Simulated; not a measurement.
InAs (zinc blende, space group No. 216), the unnamed program at the PBEsol level (PAW), all energies at zero smearing, with the estimated change up to a 700 eV cutoff added, with one set of potentials and settings (totals compare only within such a set). Cell of 2 atoms (1 As, 1 In): -10338.831 eV.

```
element              reference phase  E (eV/atom)
-------  ---------------------------  -----------
As         R-3m, 2 atoms in the cell   -4813.0241
In       I4/mmm, 1 atoms in the cell   -5525.4106
```

Formation energy per atom, worked out: (-10338.831 − 1×(-4813.0241) − 1×(-5525.4106))/2 = -0.198 eV/atom (-19 kJ per mol of atoms), at 0 K, without zero-point energy or fitted corrections.

Measured, for comparison: ΔH_f (eV/atom) -0.31 [room temperature; 298 K; as given in Yubo Zhang, Daniil A. Kitchaev, Julia Yang et al., npj Computational Materials (2018), doi:10.1038/s41524-018-0065-z] against -0.20. The calculation is for a static lattice.

Space group F-43m (zinc blende). Symmetry was held in the PBEsol relaxation. The references are the lowest solids computed at this level, not always the standard phases.

Potentials: the later of the program's two PAW sets.
